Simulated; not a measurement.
# NaB (singlet): correlated methods under varied settings

What do other methods and options give for NaB (singlet) at this geometry, and how long do they take?

The runs use an electronic-structure code, Gaussian basis; the settings change from run to run.

17 further runs of the same task are left out: 3 for a known fault of the program, 6 that didn't finish, 8 set aside as unsound or not needed. Runs told in other sessions of the task aren't counted.

## Step 1: What is computed

The geometry is a PBE0/def2-TZVP stationary point (not a proven minimum).

2 atoms, charge 0, spin multiplicity 1.

Atoms are counted from 1 here; the program's logs count them from 0.

Bond lengths: B1–Na2 2.702 Å.

As a file:

```xyz
2
BNa
B     0.0000    0.0000    0.0000
Na    0.0000    0.0000    2.7022
```

## Step 2: BCCD on UHF/def2-mTZVP

in.yaml reads:

```yaml
crystal:
  periodic: [false, false, false]
  atoms:
    - {symbol: B, position_ang: [0.000000, 0.000000, 0.000000]}
    - {symbol: Na, position_ang: [0.000000, 0.000000, 2.702200]}
basis:
  gaussian: {orbitals: def2-mTZVP}
magnetization: {spin_polarized: true, initial_magnetization: 0}
correlation: {method: bccd, electrons: all}
```

Run with:

```sh
$ dft run in.yaml --threads 1 --pin off --events-out ev --progress --plain --max-ram 2393MiB
```

The log of the run (excerpt; [...] marks lines left out):

```text
Functional definition: HF
  name "HF"
  cite "Fock, Z. Phys. 61, 126 (1930) doi:10.1007/BF01340294"
  parent pbe
[...]
333 factors; integrals over basis functions are off by at most 1.3e-4 eV
[...]
mean field -5071.69855074 eV, -186.3814840188 hartree, gradient 3.2e-6 eV, S^2 0.949938; 34 other end points of the search recorded, 0 dependent functions left out
determinant -5071.69855074 eV, -186.3814840188 hartree, with singles and doubles -5076.03771921 eV, -186.5409455190 hartree
determinant -5071.65067808 eV, -186.3797247312 hartree, with singles and doubles -5076.00121645 eV, -186.5396040675 hartree
determinant -5071.63733302 eV, -186.3792343093 hartree, with singles and doubles -5075.90486166 eV, -186.5360630943 hartree
determinant -5071.61561214 eV, -186.3784360816 hartree, with singles and doubles -5076.06371605 eV, -186.5419008852 hartree
determinant -5070.75429021 eV, -186.3467830844 hartree, with singles and doubles -5075.06814049 eV, -186.5053141582 hartree
determinant -5070.09371608 eV, -186.3225074330 hartree, with singles and doubles -5074.47759375 eV, -186.4836119657 hartree
determinant -5070.00099607 eV, -186.3191000353 hartree, with singles and doubles -5074.73103468 eV, -186.4929257481 hartree
determinant -5069.83481284 eV, -186.3129929144 hartree, with singles and doubles -5074.52674318 eV, -186.4854181743 hartree
determinant -5068.92476800 eV, -186.2795493835 hartree, with singles and doubles -5073.22507429 eV, -186.4375827247 hartree
determinant -5068.62933023 eV, -186.2686922456 hartree, with singles and doubles -5072.68813085 eV, -186.4178504174 hartree
determinant -5068.54994183 eV, -186.2657747756 hartree, with singles and doubles -5072.87123402 eV, -186.4245793344 hartree
determinant -5071.69855074 eV, -186.3814840188 hartree, with singles and doubles -5076.07256286 eV, -186.5422259996 hartree
determinant -5071.65067808 eV, -186.3797247312 hartree, with singles and doubles -5076.06128682 eV, -186.5418116126 hartree
determinant -5071.63733302 eV, -186.3792343093 hartree, with singles and doubles -5075.92414232 eV, -186.5367716453 hartree
determinant -5071.61561214 eV, -186.3784360816 hartree, with singles and doubles -5076.08121443 eV, -186.5425439387 hartree
[...]
reference -5071.61561214 eV, -186.3784360816 hartree; 8, 8 occupied and 25, 25 virtual orbitals, 333 factors
second order -3.72579506 eV of doubles, -0.00000000 eV of singles
cycle   1  -4.52164058 eV  change   -5.6e-2 eV  update   5.4e-2
[...]
cycle  23  -4.45485339 eV  change    5.7e-6 eV  update   7.8e-6
Total energy: -5076.07046553 eV, -186.5421489240 hartree
```

It took 10 s on 1 thread of AMD EPYC 7B13, shared host.

From the report: ⟨S²⟩ of the determinant 0.907 (pure singlet: 0.00); correlation -4.4549 eV; largest double amplitude 0.16. The determinant of BCCD (⟨S²⟩ 0.91) is far from a pure spin state, so its energy mixes those of several spin states; that is harmless only where they are near-degenerate.

## Step 3: CISDT/aug-cc-pVDZ

in.yaml reads:

```yaml
crystal:
  periodic: [false, false, false]
  atoms:
    - {symbol: B, position_ang: [0.000000, 0.000000, 0.000000]}
    - {symbol: Na, position_ang: [0.000000, 0.000000, 2.702200]}
basis:
  gaussian: {orbitals: aug-cc-pVDZ}
correlation: {active_space: {ras: {orbitals: [2, 0, 42], electrons: 4, max_holes: 3, max_particles: 3}, fixed_orbitals: true}}
output: {forces: true}
```

Same command.

The log of the run (excerpt; [...] marks lines left out):

```text
Functional definition: HF
  name "HF"
  cite "Fock, Z. Phys. 61, 126 (1930) doi:10.1007/BF01340294"
  parent pbe
[...]
483 factors; integrals over basis functions are off by at most 5.6e-4 eV
[...]
mean field -5071.18045349 eV, -186.3624442962 hartree, gradient 3.1e-6 eV, S^2 0.000000; 7 other end points of the search recorded, 0 dependent functions left out
reference -5071.18045349 eV, -186.3624442962 hartree; 8, 8 occupied and 42, 42 virtual orbitals, 483 factors
state -5073.81813737 eV, -186.4593773909 hartree
[...]
Total energy: -5073.81813737 eV, -186.4593773909 hartree
Atom 0 at     0.000000     0.000000     0.000000 Å, force    -0.000000    -0.000000    -0.208258 eV/Å
Atom 1 at     0.000000     0.000000     2.702200 Å, force     0.000000     0.000000     0.208258 eV/Å
Dipole moment:     0.000000     0.000000     0.796352 e Å
```

Run time: 2.3 s. Hardware: 1 thread of AMD EPYC 7B13, shared host.

From the report: 41,011 determinants.

## Step 4: MP2 on RHF/def2-TZVP

in.yaml reads:

```yaml
crystal:
  periodic: [false, false, false]
  atoms:
    - {symbol: B, position_ang: [0.000000, 0.000000, 0.000000]}
    - {symbol: Na, position_ang: [0.000000, 0.000000, 2.702200]}
basis:
  gaussian: {orbitals: def2-TZVP}
magnetization: {spin_polarized: false}
correlation: {method: mp2, electrons: outside_noble_gas}
output: {forces: true}
```

Launched as before.

The log of the run (excerpt; [...] marks lines left out):

```text
Functional definition: HF
  name "HF"
  cite "Fock, Z. Phys. 61, 126 (1930) doi:10.1007/BF01340294"
  parent pbe
[...]
477 factors; integrals over basis functions are off by at most 1.3e-3 eV
[...]
mean field -5071.20980863 eV, -186.3635230775 hartree, gradient 3.2e-6 eV, S^2 0.000000; 7 other end points of the search recorded, 0 dependent functions left out; unrestricted orbitals would lower it
[...]
6 core orbitals not correlated: weight in the atoms' cores, before any rotation towards them, 1.000 or more for the frozen orbitals, at most 0.000 for the correlated occupied ones
reference -5071.20980863 eV, -186.3635230775 hartree; 2, 2 occupied and 55, 55 virtual orbitals, 477 factors
second order -2.07725535 eV of doubles, -0.00000000 eV of singles
[...]
Total energy: -5073.28706397 eV, -186.4398608035 hartree
Atom 0 at     0.000000     0.000000     0.000000 Å, force     0.000000    -0.000000    -0.062735 eV/Å
Atom 1 at     0.000000     0.000000     2.702200 Å, force    -0.000000     0.000000     0.062735 eV/Å
Dipole moment:    -0.000000     0.000000     1.063376 e Å
```

Run time: 0.69 s. Hardware: 1 thread of AMD EPYC 7B13, shared host.

## Step 5: MP2 on UHF/aug-cc-pVDZ

Edit in.yaml of step 4 so:

```diff
@@ -6,5 +6,6 @@
 basis:
-  gaussian: {orbitals: def2-TZVP}
-magnetization: {spin_polarized: false}
+  gaussian: {orbitals: aug-cc-pVDZ}
+magnetization: {spin_polarized: true, initial_magnetization: 0}
 correlation: {method: mp2, electrons: outside_noble_gas}
+scf: {lower_state_search: light}
 output: {forces: true}
```

The command is unchanged.

The log of the run (excerpt; [...] marks lines left out):

```text
Functional definition: HF
  name "HF"
  cite "Fock, Z. Phys. 61, 126 (1930) doi:10.1007/BF01340294"
  parent pbe
[...]
483 factors; integrals over basis functions are off by at most 5.6e-4 eV
[...]
mean field -5071.79888179 eV, -186.3851711172 hartree, gradient 2.9e-6 eV, S^2 0.978135; 26 other end points of the search recorded, 0 dependent functions left out
6 core orbitals not correlated: weight in the atoms' cores, before any rotation towards them, 1.000 or more for the frozen orbitals, at most 0.000 for the correlated occupied ones
reference -5071.79888179 eV, -186.3851711172 hartree; 2, 2 occupied and 42, 42 virtual orbitals, 483 factors
second order -1.24954419 eV of doubles, -0.00000000 eV of singles
[...]
Total energy: -5073.04842598 eV, -186.4310910191 hartree
Atom 0 at     0.000000     0.000000     0.000000 Å, force    -0.000000    -0.000000     0.487622 eV/Å
Atom 1 at     0.000000     0.000000     2.702200 Å, force     0.000000     0.000000    -0.487622 eV/Å
Dipole moment:    -0.078722     0.000000     1.980498 e Å
```

Wall time 3 s (1 thread of AMD EPYC 7B13, shared host).

From the report: ⟨S²⟩ of the determinant 0.978 (pure singlet: 0.00). The determinant of MP2 (⟨S²⟩ 0.98) is far from a pure spin state, so its energy mixes those of several spin states; that is harmless only where they are near-degenerate.

## Step 6: HF/def2-SVPD

in.yaml reads:

```yaml
crystal:
  periodic: [false, false, false]
  atoms:
    - {symbol: B, position_ang: [0.000000, 0.000000, 0.000000]}
    - {symbol: Na, position_ang: [0.000000, 0.000000, 2.702200]}
basis:
  gaussian: {orbitals: def2-SVPD}
magnetization: {spin_polarized: false}
hamiltonian: {xc: hf}
output: {forces: true, orbitals: {seedname: orbitals}}
```

Same command.

The log of the run (excerpt; [...] marks lines left out):

```text
Functional definition: HF
  name "HF"
  cite "Fock, Z. Phys. 61, 126 (1930) doi:10.1007/BF01340294"
  parent pbe
[...]
358 factors; integrals over basis functions are off by at most 5.9e-4 eV
[...]
mean field -5068.77802646 eV, -186.2741567313 hartree, gradient 4.8e-5 eV, S^2 0.000000; 0 other end points of the search recorded, 0 dependent functions left out
[...]
reference -5068.77802646 eV, -186.2741567313 hartree; 8, 8 occupied and 30, 30 virtual orbitals, 358 factors
Total energy: -5068.77802646 eV, -186.2741567313 hartree
Atom 0 at     0.000000     0.000000     0.000000 Å, force     0.000000     0.000000    -0.091610 eV/Å
Atom 1 at     0.000000     0.000000     2.702200 Å, force    -0.000000     0.000000     0.091610 eV/Å
Dipole moment:     0.000000    -0.000000     1.360076 e Å
```

Wall time 0.24 s (1 thread of AMD EPYC 7B13, shared host).

## Step 7: CCSDT on RHF/cc-pVTZ

in.yaml reads:

```yaml
crystal:
  periodic: [false, false, false]
  atoms:
    - {symbol: B, position_ang: [0.000000, 0.000000, 0.000000]}
    - {symbol: Na, position_ang: [0.000000, 0.000000, 2.702200]}
basis:
  gaussian: {orbitals: cc-pVTZ}
magnetization: {spin_polarized: false}
correlation: {method: ccsdt, electrons: outside_noble_gas, diis_vectors: 1}
output: {forces: true}
```

The command is unchanged.

The log of the run (excerpt; [...] marks lines left out):

```text
Functional definition: HF
  name "HF"
  cite "Fock, Z. Phys. 61, 126 (1930) doi:10.1007/BF01340294"
  parent pbe
[...]
704 factors; integrals over basis functions are off by at most 1.8e-7 eV
[...]
mean field -5071.35240404 eV, -186.3687633625 hartree, gradient 1.5e-6 eV, S^2 0.000000; 8 other end points of the search recorded, 0 dependent functions left out; unrestricted orbitals would lower it
[...]
determinant -5071.35240404 eV, -186.3687633625 hartree, with singles and doubles -5074.30740420 eV, -186.4773576151 hartree
determinant -5070.07027067 eV, -186.3216458302 hartree, with singles and doubles -5072.97171260 eV, -186.4282718544 hartree
6 core orbitals not correlated: weight in the atoms' cores, before any rotation towards them, 1.000 or more for the frozen orbitals, at most 0.000 for the correlated occupied ones
reference -5071.35240404 eV, -186.3687633625 hartree; 2, 2 occupied and 56, 56 virtual orbitals, 704 factors
second order -2.12127168 eV of doubles, -0.00000000 eV of singles
cycle   1  -2.52530587 eV  change   -4.0e-1 eV  update   9.0e-2
[...]
cycle  88  -3.00918460 eV  change   -1.1e-8 eV  update   2.8e-7
[...]
Total energy: -5074.36158865 eV, -186.4793488570 hartree
Atom 0 at     0.000000     0.000000     0.000000 Å, force     0.000000     0.000000    -0.130954 eV/Å
Atom 1 at     0.000000     0.000000     2.702200 Å, force    -0.000000    -0.000000     0.130954 eV/Å
Dipole moment:     0.000000     0.000000     0.747292 e Å
```

Wall time 42 s (1 thread of AMD EPYC 7B13, shared host); peak memory 0.27 GiB.

From the report: correlation -3.0092 eV; T1 0.044; largest double amplitude 0.15.

## Step 8: The runs in one table

```
                 level         correlated  functions  energy (eV)    time
BCCD on UHF/def2-mTZVP                all         33   -5076.0705    10 s
     CISDT/aug-cc-pVDZ  outside noble gas         50   -5073.8181   2.3 s
  MP2 on RHF/def2-TZVP  outside noble gas         63   -5073.2871  0.69 s
MP2 on UHF/aug-cc-pVDZ  outside noble gas         50   -5073.0484     3 s
          HF/def2-SVPD                            38   -5068.7780  0.24 s
  CCSDT on RHF/cc-pVTZ  outside noble gas         64   -5074.3616    42 s
```

## Step 9: Outcome

```
quantity                       value
    runs                           6
quickest        HF/def2-SVPD, 0.24 s
 slowest  CCSDT on RHF/cc-pVTZ, 42 s
```

Total energies in different bases, with other cores or another treatment of relativity can't be set against each other. CCSDT on RHF/cc-pVTZ took 173 times as long as HF/def2-SVPD; the jobs differ in more than the method.
